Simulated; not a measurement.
# BSiNH+ (quintet): correlated methods under varied settings

What do other methods and options give for BSiNH+ (quintet) at this geometry, and how long do they take?

Program: an electronic-structure code, Gaussian basis. Level of theory: the settings change from run to run. These are calculated values, not measurements.

23 further runs of the same task are left out: 12 that didn't finish, 11 set aside as unsound or not needed.

**1. The system**

The geometry is a PBE0/def2-TZVP stationary point (not a proven minimum) of the parent state, kept for this charge and spin.

4 atoms, charge 1, spin multiplicity 5.

Atoms are counted from 1 here; the program's logs count them from 0.

Bond lengths: N1–B2 1.323 Å, B2–Si3 1.932 Å, Si3–H4 1.485 Å. Angles: N1–B2–Si3 176.5°, B2–Si3–H4 121.5°.

**2. BCCD on UHF/STO-3G**

in.yaml reads:

```yaml
crystal:
  periodic: [false, false, false]
  atoms:
    - {symbol: N, position_ang: [0.000000, 0.051693, 2.035342]}
    - {symbol: B, position_ang: [0.000000, 0.044493, 0.712376]}
    - {symbol: Si, position_ang: [0.000000, -0.083412, -1.214889]}
    - {symbol: H, position_ang: [0.000000, 1.128664, -2.072682]}
basis:
  gaussian: {orbitals: STO-3G}
total_charge: 1
magnetization: {spin_polarized: true, initial_magnetization: 4}
correlation: {method: bccd, electrons: outside_noble_gas}
accuracy: high
output: {forces: true}
```

The run is started by

```sh
$ dft run in.yaml --threads 1 --pin off --events-out ev --progress --plain --max-ram 2393MiB
```

What it wrote, cut to the lines that bear on the results:

```text
Functional definition: HF
  name "HF"
  cite "Fock, Z. Phys. 61, 126 (1930) doi:10.1007/BF01340294"
  parent pbe
[...]
346 factors; integrals over basis functions are off by at most 2.9e-8 eV
[...]
mean field -9902.22549974 eV, -363.9000751461 hartree, gradient 2.1e-8 eV, S^2 6.013845; 16 other end points of the search recorded, 0 dependent functions left out
determinant -9902.22549974 eV, -363.9000751461 hartree, with singles and doubles -9904.81090804 eV, -363.9950871486 hartree
determinant -9901.58857714 eV, -363.8766686722 hartree, with singles and doubles -9904.60568657 eV, -363.9875453985 hartree
determinant -9901.51912576 eV, -363.8741163810 hartree, with singles and doubles -9904.44922552 eV, -363.9817955611 hartree
determinant -9899.67955742 eV, -363.8065134915 hartree, with singles and doubles -9901.86423919 eV, -363.8867990657 hartree
determinant -9899.01481849 eV, -363.7820847862 hartree, with singles and doubles -9901.69946363 eV, -363.8807436754 hartree
determinant -9902.22549974 eV, -363.9000751461 hartree, with singles and doubles -9904.82894597 eV, -363.9957500301 hartree
determinant -9901.58857714 eV, -363.8766686722 hartree, with singles and doubles -9904.58598886 eV, -363.9868215212 hartree
determinant -9901.51912576 eV, -363.8741163810 hartree, with singles and doubles -9904.45843609 eV, -363.9821340433 hartree
7 core orbitals not correlated: weight in the atoms' cores, before any rotation towards them, 0.999 or more for the frozen orbitals, at most 0.000 for the correlated occupied ones
reference -9902.22549974 eV, -363.9000751461 hartree; 8, 4 occupied and 5, 9 virtual orbitals, 346 factors
second order -1.79357572 eV of doubles, -0.00000000 eV of singles
cycle   1  -2.59485177 eV  change    8.6e-3 eV  update   2.3e-2
[...]
cycle  32  -2.57269697 eV  change   4.3e-10 eV  update  6.3e-10
[...]
Total energy: -9904.79819672 eV, -363.9946200159 hartree
Atom 0 at     0.000000     0.051693     2.035342 Å, force    -0.000000    -0.301707    11.177063 eV/Å
Atom 1 at     0.000000     0.044493     0.712376 Å, force     0.000000     0.771040   -12.106767 eV/Å
Atom 2 at     0.000000    -0.083412    -1.214889 Å, force    -0.000000    -0.303847     0.363919 eV/Å
Atom 3 at     0.000000     1.128664    -2.072682 Å, force     0.000000    -0.165486     0.565785 eV/Å
Dipole moment:     0.000000    -0.013138    -0.240440 e Å
```

It took 1.4 s on 1 thread of Arm Neoverse V2, shared host.

From the report: ⟨S²⟩ of the determinant 6.014 (pure quintet: 6.00); correlation -2.5727 eV; largest double amplitude 0.06.

**3. BCCD on UHF/6-31G**

in.yaml: that of step 2 with these lines changed.

```diff
@@ -8,7 +8,5 @@
 basis:
-  gaussian: {orbitals: STO-3G}
+  gaussian: {orbitals: 6-31G}
 total_charge: 1
 magnetization: {spin_polarized: true, initial_magnetization: 4}
-correlation: {method: bccd, electrons: outside_noble_gas}
-accuracy: high
-output: {forces: true}
+correlation: {method: bccd, electrons: outside_noble_gas, diis_vectors: 4}
```

The command is unchanged.

What it wrote, cut to the lines that bear on the results:

```text
Functional definition: HF
  name "HF"
  cite "Fock, Z. Phys. 61, 126 (1930) doi:10.1007/BF01340294"
  parent pbe
[...]
430 factors; integrals over basis functions are off by at most 2.0e-4 eV
[...]
mean field -10016.84300027 eV, -368.1121906000 hartree, gradient 2.0e-6 eV, S^2 6.016966; 11 other end points of the search recorded, 0 dependent functions left out
determinant -10016.84300027 eV, -368.1121906000 hartree, with singles and doubles -10020.72468235 eV, -368.2548397854 hartree
determinant -10016.06166232 eV, -368.0834769598 hartree, with singles and doubles -10020.24896934 eV, -368.2373576546 hartree
determinant -10015.99703877 eV, -368.0811020880 hartree, with singles and doubles -10020.14331582 eV, -368.2334749594 hartree
determinant -10014.05864542 eV, -368.0098674463 hartree, with singles and doubles -10017.76609126 eV, -368.1461135679 hartree
determinant -10013.39543830 eV, -367.9854950344 hartree, with singles and doubles -10017.48924822 eV, -368.1359397739 hartree
determinant -10016.84300027 eV, -368.1121906000 hartree, with singles and doubles -10020.72851517 eV, -368.2549806386 hartree
determinant -10016.06166232 eV, -368.0834769598 hartree, with singles and doubles -10020.25867692 eV, -368.2377144014 hartree
7 core orbitals not correlated: weight in the atoms' cores, before any rotation towards them, 1.000 or more for the frozen orbitals, at most 0.000 for the correlated occupied ones
reference -10016.84300027 eV, -368.1121906000 hartree; 8, 4 occupied and 18, 22 virtual orbitals, 430 factors
second order -3.04974194 eV of doubles, -0.00000000 eV of singles
cycle   1  -3.87659730 eV  change    8.9e-3 eV  update   9.8e-3
[...]
cycle  15  -3.87022422 eV  change   -9.7e-6 eV  update   1.0e-5
Total energy: -10020.71322449 eV, -368.2544187167 hartree
```

It took 2 s on 1 thread of Arm Neoverse V2, shared host.

From the report: ⟨S²⟩ of the determinant 6.017 (pure quintet: 6.00); correlation -3.8702 eV; largest double amplitude 0.04.

**4. BCCD(T) on ROHF/cc-pVDZ**

in.yaml: that of step 3 with these lines changed.

```diff
@@ -8,5 +8,5 @@
 basis:
-  gaussian: {orbitals: 6-31G}
+  gaussian: {orbitals: cc-pVDZ, fitting: {mean_field: def2-universal-jkfit}}
 total_charge: 1
-magnetization: {spin_polarized: true, initial_magnetization: 4}
-correlation: {method: bccd, electrons: outside_noble_gas, diis_vectors: 4}
+magnetization: {spin_polarized: false, initial_magnetization: 4}
+correlation: {method: bccd_t, electrons: valence}
```

Same command.

What it wrote, cut to the lines that bear on the results:

```text
Functional definition: HF
  name "HF"
  cite "Fock, Z. Phys. 61, 126 (1930) doi:10.1007/BF01340294"
  parent pbe
[...]
298 factors; integrals over basis functions are off by at most 3.5e-1 eV
[...]
mean field -10019.05202925 eV, -368.1933709175 hartree, gradient 5.2e-6 eV, S^2 6.000000; 11 other end points of the search recorded, 0 dependent functions left out
[...]
determinant -10019.05202925 eV, -368.1933709175 hartree, with singles and doubles -10025.74128485 eV, -368.4391965266 hartree
determinant -10017.82473458 eV, -368.1482686703 hartree, with singles and doubles -10024.82159844 eV, -368.4053986746 hartree
determinant -10017.69649468 eV, -368.1435559409 hartree, with singles and doubles -10024.69818804 eV, -368.4008634261 hartree
determinant -10016.42127329 eV, -368.0966924191 hartree, with singles and doubles -10023.03251477 eV, -368.3396510624 hartree
7 core orbitals not correlated: weight in the atoms' cores, before any rotation towards them, 1.000 or more for the frozen orbitals, at most 0.000 for the correlated occupied ones
reference -10019.05202925 eV, -368.1933709175 hartree; 8, 4 occupied and 36, 40 virtual orbitals, 298 factors
second order -5.41663155 eV of doubles, -0.11913603 eV of singles
cycle   1  -6.68679048 eV  change    2.5e-3 eV  update   8.1e-3
[...]
cycle  14  -6.68287100 eV  change   -1.5e-6 eV  update   8.1e-6
perturbative correction -0.19789206 eV, -0.0072723991 hartree
Total energy: -10025.93279231 eV, -368.4462342960 hartree
```

It took 4.1 s on 1 thread of Arm Neoverse V2, shared host.

From the report: correlation -6.8808 eV; largest double amplitude 0.04.

**5. MP2 on UHF/cc-pVDZ**

in.yaml reads:

```yaml
crystal:
  periodic: [false, false, false]
  atoms:
    - {symbol: N, position_ang: [0.000000, 0.051693, 2.035342]}
    - {symbol: B, position_ang: [0.000000, 0.044493, 0.712376]}
    - {symbol: Si, position_ang: [0.000000, -0.083412, -1.214889]}
    - {symbol: H, position_ang: [0.000000, 1.128664, -2.072682]}
basis:
  gaussian: {orbitals: cc-pVDZ}
total_charge: 1
magnetization: {spin_polarized: true, initial_magnetization: 4}
correlation: {method: mp2, electrons: valence}
output: {forces: true}
```

Same command.

What it wrote, cut to the lines that bear on the results:

```text
Functional definition: HF
  name "HF"
  cite "Fock, Z. Phys. 61, 126 (1930) doi:10.1007/BF01340294"
  parent pbe
[...]
496 factors; integrals over basis functions are off by at most 1.3e-3 eV
[...]
mean field -10019.25440223 eV, -368.2008079876 hartree, gradient 1.9e-6 eV, S^2 6.022413; 6 other end points of the search recorded, 0 dependent functions left out
7 core orbitals not correlated: weight in the atoms' cores, before any rotation towards them, 1.000 or more for the frozen orbitals, at most 0.000 for the correlated occupied ones
reference -10019.25440223 eV, -368.2008079876 hartree; 8, 4 occupied and 36, 40 virtual orbitals, 496 factors
second order -5.33259536 eV of doubles, -0.00000000 eV of singles
[...]
Total energy: -10024.58699760 eV, -368.3967772526 hartree
Atom 0 at     0.000000     0.051693     2.035342 Å, force    -0.000000    -0.092544     6.619063 eV/Å
Atom 1 at     0.000000     0.044493     0.712376 Å, force    -0.000000     0.285428    -6.296893 eV/Å
Atom 2 at     0.000000    -0.083412    -1.214889 Å, force     0.000000    -0.175523    -0.466824 eV/Å
Atom 3 at     0.000000     1.128664    -2.072682 Å, force    -0.000000    -0.017361     0.144654 eV/Å
Dipole moment:    -0.000000     0.032992    -0.168688 e Å
```

Run time: 0.99 s. Hardware: 1 thread of Arm Neoverse V2, shared host.

From the report: ⟨S²⟩ of the determinant 6.022 (pure quintet: 6.00).

**6. BCCD on ROHF/cc-pVDZ**

in.yaml: that of step 5 with these lines changed.

```diff
@@ -10,4 +10,3 @@
 total_charge: 1
-magnetization: {spin_polarized: true, initial_magnetization: 4}
-correlation: {method: mp2, electrons: valence}
-output: {forces: true}
+magnetization: {spin_polarized: false, initial_magnetization: 4}
+correlation: {method: bccd, electrons: outside_noble_gas, diis_vectors: 12}
```

The command is unchanged.

What it wrote, cut to the lines that bear on the results:

```text
Functional definition: HF
  name "HF"
  cite "Fock, Z. Phys. 61, 126 (1930) doi:10.1007/BF01340294"
  parent pbe
[...]
496 factors; integrals over basis functions are off by at most 1.3e-3 eV
[...]
mean field -10019.05271745 eV, -368.1933962084 hartree, gradient 2.7e-6 eV, S^2 6.000000; 11 other end points of the search recorded, 0 dependent functions left out
[...]
determinant -10019.05271745 eV, -368.1933962084 hartree, with singles and doubles -10025.74223435 eV, -368.4392314203 hartree
determinant -10017.82522679 eV, -368.1482867588 hartree, with singles and doubles -10024.82215668 eV, -368.4054191895 hartree
determinant -10017.69710684 eV, -368.1435784375 hartree, with singles and doubles -10024.69887576 eV, -368.4008886991 hartree
determinant -10016.42176616 eV, -368.0967105319 hartree, with singles and doubles -10023.03341092 eV, -368.3396839954 hartree
7 core orbitals not correlated: weight in the atoms' cores, before any rotation towards them, 1.000 or more for the frozen orbitals, at most 0.000 for the correlated occupied ones
reference -10019.05271745 eV, -368.1933962084 hartree; 8, 4 occupied and 36, 40 virtual orbitals, 496 factors
second order -5.41881240 eV of doubles, -0.11914878 eV of singles
cycle   1  -6.68704229 eV  change    2.5e-3 eV  update   8.1e-3
[...]
cycle  14  -6.68313615 eV  change   -1.6e-6 eV  update   6.8e-6
Total energy: -10025.73585359 eV, -368.4389969317 hartree
```

It took 4.6 s on 1 thread of Arm Neoverse V2, shared host.

From the report: correlation -6.6831 eV; largest double amplitude 0.04.

**7. CCSD(T)/6-31G**

in.yaml reads:

```yaml
crystal:
  periodic: [false, false, false]
  atoms:
    - {symbol: N, position_ang: [0.000000, 0.051693, 2.035342]}
    - {symbol: B, position_ang: [0.000000, 0.044493, 0.712376]}
    - {symbol: Si, position_ang: [0.000000, -0.083412, -1.214889]}
    - {symbol: H, position_ang: [0.000000, 1.128664, -2.072682]}
basis:
  gaussian: {orbitals: 6-31G}
total_charge: 1
magnetization: {spin_polarized: true, initial_magnetization: 4}
hamiltonian: {xc: {name: r2SCAN}, pseudopotentials: {relativity: scalar}}
correlation: {method: ccsd_t, electrons: all}
scf: {omitted_lower_state_checks: [cluster_reference]}
output: {forces: true}
```

The command is unchanged.

What it wrote, cut to the lines that bear on the results:

```text
Functional definition: r2SCAN
  name "r2SCAN"
  cite "Furness, Kaplan, Ning, Perdew & Sun, J. Phys. Chem. Lett. 11, 8208 (2020) doi:10.1021/acs.jpclett.0c02405"
  cite "Furness, Kaplan, Ning, Perdew & Sun, J. Phys. Chem. Lett. 11, 9248 (2020) doi:10.1021/acs.jpclett.0c03077"
  parent r2scan
[...]
433 factors; integrals over basis functions are off by at most 2.0e-4 eV
[...]
mean field -10056.47085670 eV, -369.5684874629 hartree, gradient 8.1e-6 eV, S^2 6.011074; 9 other end points of the search recorded, 0 dependent functions left out
reference -10032.10806212 eV, -368.6731712760 hartree; 15, 11 occupied and 18, 22 virtual orbitals, 433 factors
second order -3.58822420 eV of doubles, -0.34138498 eV of singles
cycle   1  -4.23700714 eV  change   -3.2e-1 eV  update   7.1e-2
[...]
cycle  23  -4.50776830 eV  change   -6.5e-8 eV  update   1.3e-7
perturbative correction -0.12581825 eV, -0.0046237353 hartree
[...]
Total energy: -10036.74164868 eV, -368.8434524410 hartree
Relativity: scalar
Atom 0 at     0.000000     0.051693     2.035342 Å, force     0.000000    -0.184224     7.944573 eV/Å
Atom 1 at     0.000000     0.044493     0.712376 Å, force     0.000000     0.484603    -7.156258 eV/Å
Atom 2 at     0.000000    -0.083412    -1.214889 Å, force     0.000000    -0.715306    -0.640828 eV/Å
Atom 3 at     0.000000     1.128664    -2.072682 Å, force    -0.000000     0.414927    -0.147487 eV/Å
Dipole moment:    -0.000000     0.065424    -0.225994 e Å
Checks for a lower state left out: cluster_reference
```

Run time: 17 s. Hardware: 1 thread of Arm Neoverse V2, shared host.

From the report: ⟨S²⟩ of the determinant 6.011 (pure quintet: 6.00); correlation -4.6336 eV; T1 0.016; largest double amplitude 0.04. The orbitals are Kohn-Sham ones, so correlation energy and T1 don't compare with those on Hartree-Fock orbitals.

**8. The runs in one table**

Where basis and cores are those of an earlier UCCSDT(Q)/cc-pVDZ run (-10025.9909 eV), and the state is the same kind, the miss against it is given.

```
                                             level         correlated  functions  energy (eV)  from UCCSDT(Q) (meV)    time
                                BCCD on UHF/STO-3G  outside noble gas         20   -9904.7982                         1.4 s
                                 BCCD on UHF/6-31G  outside noble gas         33  -10020.7132                           2 s
                           BCCD(T) on ROHF/cc-pVDZ            valence         51  -10025.9328                  58.1   4.1 s
                                MP2 on UHF/cc-pVDZ            valence         51  -10024.5870                1403.9  0.99 s
                              BCCD on ROHF/cc-pVDZ  outside noble gas         51  -10025.7359                 255.0   4.6 s
CCSD(T)/6-31G (on r2SCAN orbitals, relativity set)                all         33  -10036.7416                          17 s
```

**9. Results**

| quantity | value |
| --- | --- |
| runs | 6 |
| quickest | MP2 on UHF/cc-pVDZ, 0.99 s |
| slowest | CCSD(T)/6-31G (on r2SCAN orbitals, relativity set), 17 s |

**Reading.** Total energies in different bases, with other cores or another treatment of relativity can't be set against each other. CCSD(T)/6-31G (on r2SCAN orbitals, relativity set) took 17 times as long as MP2 on UHF/cc-pVDZ; the jobs differ in more than the method. Among the correlated runs with a miss given, it spans +58 to +1404 meV.
